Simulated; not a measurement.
We consider zinc-blende AlAs, described by r²SCAN-D4 (plane waves, PAW).

Settings: plane-wave cutoff 560 eV, 10×10×10 k mesh, Fermi–Dirac smearing 0.01 eV, scalar-relativistic PAW data made under PBE.

Cell (relaxed at this level):

```yaml
crystal:
  lattice:
    - [0.00000, 2.82973, 2.82973]
    - [2.82973, 0.00000, 2.82973]
    - [2.82973, 2.82973, 0.00000]
  atoms:
    - { symbol: Al, position: [0.00000, 0.00000, 0.00000] }
    - { symbol: As, position: [0.25000, 0.25000, 0.25000] }
```

Q: Estimate the band gap, width of the whole s-p valence band, bulk modulus and pressure derivative B′ of the bulk modulus that the calculation returns.

A: 
* **band gap**: 1.80 eV (indirect)
* **width of the whole s-p valence band**: 12.32 eV
* **bulk modulus**: 77.6 GPa
* **pressure derivative B′ of the bulk modulus**: 4.2

Measured, for comparison: bulk modulus 75 GPa (0 K value with the zero-point phonon effect removed; as tabulated in Mejia-Rodriguez and Trickey (2018), arXiv:1807.09216). Computed (rounded) less measured: bulk modulus +3 %.

Spin–orbit coupling is not included.

Cost on a shared machine: very roughly 90 core-seconds.
